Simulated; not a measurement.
# C3H9OP: one molecule under many settings, part 2 of 2

Gaussian basis; the settings change from run to run.

**7. RPA/aug-cc-pVDZ**

Options: atoms shaken by 0.08 Å, a point charge of -1.00 e beside it.

in.yaml

```yaml
crystal:
  periodic: [false, false, false]
  atoms:
    - {symbol: C, position_ang: [-1.688111, 0.485448, 0.140838]}
    - {symbol: P, position_ang: [0.178157, 0.461713, -0.371854]}
    - {symbol: C, position_ang: [1.201403, 0.415378, 1.133891]}
    - {symbol: C, position_ang: [0.409996, -1.016336, -1.128023]}
    - {symbol: O, position_ang: [0.388278, 1.503962, -1.326169]}
    - {symbol: H, position_ang: [-1.720247, 1.406720, 0.667583]}
    - {symbol: H, position_ang: [-1.997341, -0.339384, 0.930881]}
    - {symbol: H, position_ang: [-2.029906, 0.483769, -0.671678]}
    - {symbol: H, position_ang: [0.902557, 1.301498, 1.901172]}
    - {symbol: H, position_ang: [2.122128, 0.207827, 1.052416]}
    - {symbol: H, position_ang: [0.812376, -0.465641, 1.905988]}
    - {symbol: H, position_ang: [-0.045836, -2.006920, -0.496931]}
    - {symbol: H, position_ang: [1.241990, -1.306737, -1.488049]}
    - {symbol: H, position_ang: [-0.241619, -1.094966, -2.145239]}
basis:
  gaussian: {orbitals: aug-cc-pVDZ, point_charges: [{charge: -1.00, position_ang: [5.449, 0.983, -0.510]}]}
hamiltonian: {xc: {name: HSE06}}
correlation: {method: rpa}
```

Run with:

```
$ dft run in.yaml --threads 4 --pin off --events-out ev --progress --plain --max-ram 10444MiB
```

Output:

```text
Functional definition: HSE06
  name "HSE06"
  cite "Heyd, Scuseria & Ernzerhof, J. Chem. Phys. 118, 8207 (2003) doi:10.1063/1.1564060"
  cite "Krukau, Vydrov, Izmaylov & Scuseria, J. Chem. Phys. 125, 224106 (2006) doi:10.1063/1.2404663"
  cite "Heyd & Scuseria, J. Chem. Phys. 120, 7274 (2004) doi:10.1063/1.1668634"
  cite "Ernzerhof & Perdew, J. Chem. Phys. 109, 3313 (1998) doi:10.1063/1.476928"
  cite "Perdew, Burke & Ernzerhof, Phys. Rev. Lett. 77, 3865 (1996) doi:10.1103/PhysRevLett.77.3865"
  parent pbe
  parameter a = 0.25
  parameter omega = 0.11/bohr
  # The whole range is PBE's own exchange, as in plane waves. The composition of these papers is wPBEh.
  exchange = pbe_x - a*pbe_x_sr(omega) + a*exact_x_sr(omega)
  correlation = pbe_c
1966 factors; integrals over basis functions are off by at most 6.8e-4 eV
257 factors; integrals over basis functions are off by at most 3.3e-7 eV
mean field evaluation 1: about -14562.9211 eV, gradient 9.0e1 eV
mean field evaluation 2: about -14562.9366 eV, gradient 9.0e1 eV
mean field evaluation 4: about -14576.1290 eV, gradient 4.6e1 eV
mean field evaluation 8: about -14580.7804 eV, gradient 9.4e-1 eV
mean field evaluation 16: about -14580.7844 eV, gradient 1.7e-4 eV
mean field -14580.78435093 eV, -535.8339416861 hartree, gradient 3.5e-6 eV, S^2 0.000000; 0 other end points of the search recorded, 0 dependent functions left out
9 core orbitals not correlated: weight in the atoms' cores, before any rotation towards them, 1.000 or more for the frozen orbitals, at most 0.000 for the correlated occupied ones
reference -14539.25620125 eV, -534.3078103340 hartree; 16, 16 occupied and 175, 175 virtual orbitals, 1966 factors
Total energy: -14571.81717699 eV, -535.5044041219 hartree
```

Wall time 8 s (4 threads of Arm Neoverse V1, shared host); peak memory 0.73 GiB.

**8. SPW92/def2-TZVPD**

Set apart from the defaults: density fitting with def2-universal-jkfit, a grid of angular degree 23.

in.yaml

```yaml
crystal:
  periodic: [false, false, false]
  atoms:
    - {symbol: C, position_ang: [-1.560186, 0.537903, 0.164438]}
    - {symbol: P, position_ang: [0.175805, 0.472417, -0.335207]}
    - {symbol: C, position_ang: [1.094996, 0.292275, 1.210828]}
    - {symbol: C, position_ang: [0.356821, -1.121392, -1.168630]}
    - {symbol: O, position_ang: [0.605444, 1.626970, -1.154434]}
    - {symbol: H, position_ang: [-1.726260, 1.450162, 0.740141]}
    - {symbol: H, position_ang: [-1.846665, -0.327282, 0.765603]}
    - {symbol: H, position_ang: [-2.182448, 0.578832, -0.731298]}
    - {symbol: H, position_ang: [0.971691, 1.201999, 1.801106]}
    - {symbol: H, position_ang: [2.154841, 0.174642, 0.978191]}
    - {symbol: H, position_ang: [0.754184, -0.566366, 1.792722]}
    - {symbol: H, position_ang: [0.032993, -1.952413, -0.538903]}
    - {symbol: H, position_ang: [1.405018, -1.259257, -1.439750]}
    - {symbol: H, position_ang: [-0.236226, -1.108503, -2.084797]}
basis:
  gaussian: {orbitals: def2-TZVPD, fitting: {mean_field: def2-universal-jkfit}, final_grid: {core_spheres: 8, valence_spheres: 7, degree: 23}}
hamiltonian: {xc: {name: SPW92}}
```

Same command.

Output:

```text
Functional definition: SPW92
  name "SPW92"
  cite "Dirac, Proc. Camb. Phil. Soc. 26, 376 (1930) doi:10.1017/S0305004100016108"
  cite "Slater, Phys. Rev. 81, 385 (1951) doi:10.1103/PhysRev.81.385"
  cite "Perdew & Wang, Phys. Rev. B 45, 13244 (1992) doi:10.1103/PhysRevB.45.13244"
  exchange = slater_x
  correlation = pw_c
592 factors; integrals over basis functions are off by at most 8.8e-1 eV
mean field evaluation 1: about -14493.7632 eV, gradient 1.1e2 eV
mean field evaluation 2: about -14432.3991 eV, gradient 1.9e2 eV
mean field evaluation 4: about -14517.4462 eV, gradient 1.0e1 eV
mean field evaluation 8: about -14517.7053 eV, gradient 2.4e-1 eV
mean field evaluation 16: about -14517.7087 eV, gradient 9.5e-5 eV
mean field -14517.70867350 eV, -533.5159532947 hartree, gradient 2.0e-5 eV, S^2 0.000000; 0 other end points of the search recorded, 0 dependent functions left out
reference -14517.70872011 eV, -533.5159550075 hartree; 25, 25 occupied and 250, 250 virtual orbitals, 592 factors
Total energy: -14517.70872011 eV, -533.5159550075 hartree
```

Run time: 1.1 s. Hardware: 4 threads of Arm Neoverse V1, shared host.

**9. LC-wPBE/cc-pVTZ-DK**

Options: charge +1, multiplicity 2, the search for lower states set to light.

Changes to in.yaml since step 8:

```diff
@@ -18,3 +18,7 @@
 basis:
-  gaussian: {orbitals: def2-TZVPD, fitting: {mean_field: def2-universal-jkfit}, final_grid: {core_spheres: 8, valence_spheres: 7, degree: 23}}
-hamiltonian: {xc: {name: SPW92}}
+  gaussian: {orbitals: cc-pVTZ-DK}
+total_charge: 1
+magnetization: {spin_polarized: true, initial_magnetization: 1}
+hamiltonian: {xc: {name: LC-wPBE}}
+scf: {lower_state_search: light}
+output: {forces: true}
```

Same command.

Output:

```text
Functional definition: LC-wPBE
  name "LC-wPBE"
  cite "Vydrov & Scuseria, J. Chem. Phys. 125, 234109 (2006) doi:10.1063/1.2409292"
  cite "Heyd & Scuseria, J. Chem. Phys. 120, 7274 (2004) doi:10.1063/1.1668634"
  cite "Ernzerhof & Perdew, J. Chem. Phys. 109, 3313 (1998) doi:10.1063/1.476928"
  cite "Perdew, Burke & Ernzerhof, Phys. Rev. Lett. 77, 3865 (1996) doi:10.1103/PhysRevLett.77.3865"
  parent pbe
  parameter omega = 0.4/bohr
  exchange = pbe_x_sr(omega) + exact_x_lr(omega)
  correlation = pbe_c
1472 factors; their error is unknown
474 factors; integrals over basis functions are off by at most 1.8e-5 eV
mean field evaluation 1: about -14596.3600 eV, gradient 5.3e1 eV
mean field evaluation 2: about -14594.6455 eV, gradient 6.0e1 eV
mean field evaluation 4: about -14606.7503 eV, gradient 4.1e0 eV
mean field evaluation 8: about -14607.0717 eV, gradient 2.1e-1 eV
mean field evaluation 16: about -14607.0423 eV, gradient 3.9e-3 eV
mean field evaluation 32: about -14607.0423 eV, gradient 1.7e-3 eV
mean field evaluation 64: about -14607.0423 eV, gradient 1.4e-3 eV
mean field evaluation 96: about -14607.0421 eV, gradient 1.1e-1 eV
mean field -14607.04235029 eV, -536.7989053642 hartree, gradient 1.7e-6 eV, S^2 0.757850; 4 other end points of the search recorded, 0 dependent functions left out
the calculation of the forces begins
reference -14607.04235030 eV, -536.7989053645 hartree; 25, 24 occupied and 255, 256 virtual orbitals, 1472 factors
Total energy: -14607.04235030 eV, -536.7989053645 hartree
Relativity: scalar
Atom 0 at    -1.560186     0.537903     0.164438 Å, force    -0.762510     1.261955    -0.513121 eV/Å
Atom 1 at     0.175805     0.472417    -0.335207 Å, force    -0.913090    -6.404004     4.092903 eV/Å
Atom 2 at     1.094996     0.292275     1.210828 Å, force     0.256550     0.783091    -0.202889 eV/Å
Atom 3 at     0.356821    -1.121392    -1.168630 Å, force     0.109877     0.501748    -0.678270 eV/Å
Atom 4 at     0.605444     1.626970    -1.154434 Å, force     0.877491     3.890501    -2.585592 eV/Å
Atom 5 at    -1.726260     1.450162     0.740141 Å, force    -0.003040    -0.048934    -0.011311 eV/Å
Atom 6 at    -1.846665    -0.327282     0.765603 Å, force     0.575410    -0.103045    -0.117589 eV/Å
Atom 7 at    -2.182448     0.578832    -0.731298 Å, force     0.013336    -0.015594     0.046143 eV/Å
Atom 8 at     0.971691     1.201999     1.801106 Å, force     0.046817    -0.061376     0.045262 eV/Å
Atom 9 at     2.154841     0.174642     0.978191 Å, force    -0.043184    -0.019628     0.040441 eV/Å
Atom 10 at     0.754184    -0.566366     1.792722 Å, force    -0.137002     0.040187    -0.282413 eV/Å
Atom 11 at     0.032993    -1.952413    -0.538903 Å, force    -0.008297     0.287784     0.133956 eV/Å
Atom 12 at     1.405018    -1.259257    -1.439750 Å, force    -0.049633    -0.032866     0.019369 eV/Å
Atom 13 at    -0.236226    -1.108503    -2.084797 Å, force     0.037275    -0.079820     0.013109 eV/Å
Dipole moment:    -0.241129    -0.343317     0.278390 e Å
```

Run time: 1.8 min. Hardware: 4 threads of Arm Neoverse V1, shared host; peak memory 1.3 GiB.

Largest force 7.655 eV/Å, ⟨S²⟩ 0.758.

**10. B3LYP/x2c-TZVPPall**

Options: D3(BJ) with three-body dispersion.

Changes to in.yaml since step 9:

```diff
@@ -18,7 +18,4 @@
 basis:
-  gaussian: {orbitals: cc-pVTZ-DK}
-total_charge: 1
-magnetization: {spin_polarized: true, initial_magnetization: 1}
-hamiltonian: {xc: {name: LC-wPBE}}
-scf: {lower_state_search: light}
+  gaussian: {orbitals: x2c-TZVPPall}
+hamiltonian: {xc: {name: B3LYP}, dispersion: d3bjatm}
 output: {forces: true}
```

Launched as before.

Output:

```text
Functional definition: B3LYP
  name "B3LYP"
  cite "Stephens, Devlin, Chabalowski & Frisch, J. Phys. Chem. 98, 11623 (1994) doi:10.1021/j100096a001"
  cite "Becke, Phys. Rev. A 38, 3098 (1988) doi:10.1103/PhysRevA.38.3098"
  cite "Lee, Yang & Parr, Phys. Rev. B 37, 785 (1988) doi:10.1103/PhysRevB.37.785"
  cite "Vosko, Wilk & Nusair, Can. J. Phys. 58, 1200 (1980) doi:10.1139/p80-159"
  parameter a0 = 0.2
  parameter ax = 0.72
  parameter ac = 0.81
  exchange = (1 - a0 - ax)*slater_x + ax*b88_x + a0*exact_x
  correlation = (1 - ac)*vwn_rpa_c + ac*lyp_c
1521 factors; their error is unknown
mean field evaluation 1: about -14606.7772 eV, gradient 9.3e1 eV
mean field evaluation 2: about -14589.7635 eV, gradient 1.3e2 eV
mean field evaluation 4: about -14623.6068 eV, gradient 4.4e0 eV
mean field evaluation 8: about -14623.6616 eV, gradient 4.9e-1 eV
mean field evaluation 16: about -14623.6619 eV, gradient 5.5e-5 eV
mean field -14623.66185431 eV, -537.4096608718 hartree, gradient 5.5e-5 eV, S^2 0.000000; 0 other end points of the search recorded, 0 dependent functions left out
the calculation of the forces begins
reference -14623.66215045 eV, -537.4096717548 hartree; 25, 25 occupied and 267, 267 virtual orbitals, 1521 factors
Total energy: -14624.23030965 eV, -537.4305512202 hartree
Relativity: scalar
Atom 0 at    -1.560186     0.537903     0.164438 Å, force    -0.202945     0.024003     0.048759 eV/Å
Atom 1 at     0.175805     0.472417    -0.335207 Å, force    -0.000233    -0.000436     0.000300 eV/Å
Atom 2 at     1.094996     0.292275     1.210828 Å, force     0.116592    -0.005622     0.174688 eV/Å
Atom 3 at     0.356821    -1.121392    -1.168630 Å, force     0.027735    -0.175751    -0.111765 eV/Å
Atom 4 at     0.605444     1.626970    -1.154434 Å, force     0.059362     0.159450    -0.113111 eV/Å
Atom 5 at    -1.726260     1.450162     0.740141 Å, force    -0.002182    -0.060318    -0.029752 eV/Å
Atom 6 at    -1.846665    -0.327282     0.765603 Å, force     0.007959     0.052900    -0.033623 eV/Å
Atom 7 at    -2.182448     0.578832    -0.731298 Å, force     0.026067    -0.006435     0.061727 eV/Å
Atom 8 at     0.971691     1.201999     1.801106 Å, force     0.011855    -0.061883    -0.023830 eV/Å
Atom 9 at     2.154841     0.174642     0.978191 Å, force    -0.061512     0.002170     0.027121 eV/Å
Atom 10 at     0.754184    -0.566366     1.792722 Å, force     0.025728     0.050918    -0.027002 eV/Å
Atom 11 at     0.032993    -1.952413    -0.538903 Å, force     0.020533     0.041737    -0.042644 eV/Å
Atom 12 at     1.405018    -1.259257    -1.439750 Å, force    -0.065480    -0.005742     0.014567 eV/Å
Atom 13 at    -0.236226    -1.108503    -2.084797 Å, force     0.036521    -0.014990     0.054564 eV/Å
Dipole moment:    -0.258132    -0.693680     0.492208 e Å
```

Run time: 6 s. Hardware: 4 threads of Arm Neoverse V1, shared host; peak memory 0.97 GiB.

Largest force 0.210 eV/Å, dipole 4.27 D.

**11. The runs in one table**

```
                 level  charge  multiplicity              geometry  functions  energy (eV)     time
      PBE0/aug-cc-pVDZ       0             1               relaxed        200   -14585.864    4.9 s
          PBE/def2-SVP       0             1                shaken        119   -14573.170    2.2 s
rPW86-PBE/x2c-TZVPPall       0             1               relaxed        292   -14643.487    7.5 s
  r2SCAN50/aug-cc-pVTZ       0             1                scaled        441   -14592.297     21 s
       r2SCANh/cc-pVTZ       0             1               relaxed        280   -14593.639      6 s
       RPA/aug-cc-pVDZ       0             1  shaken, point charge        200   -14571.817      8 s
      SPW92/def2-TZVPD       0             1               relaxed        275   -14517.709    1.1 s
    LC-wPBE/cc-pVTZ-DK       1             2               relaxed        280   -14607.042  1.8 min
    B3LYP/x2c-TZVPPall       0             1               relaxed        292   -14624.230      6 s
```

**12. What came out**

What follows sums up all 2 parts.

| quantity | value |
| --- | --- |
| runs | 9 |
| quickest | SPW92/def2-TZVPD, 1.1 s |
| slowest | LC-wPBE/cc-pVTZ-DK, 1.8 min |
| spread of total energies, same state and geometry | 125.8 eV |
| dipole, same state and geometry | 4.09 to 4.44 D |

LC-wPBE/cc-pVTZ-DK took 94 times as long as SPW92/def2-TZVPD. The jobs differ in tasks and options as well as level. The totals spread over 126 eV; they can't be compared across methods or bases. Some of these runs are scalar-relativistic and others not, which shifts the totals of all-electron atoms past neon by eV; core potentials, where a basis has them, take the core out of the total altogether. At the PBE0-D4/def2-TZVP geometry and in the same state, runs without warnings or point charges leave forces up to 2.44 eV/Å (PBE0/aug-cc-pVDZ), against 22.2 eV/Å where the atoms were moved. At that geometry and state the dipole changes by 8 % between the lowest and highest value.
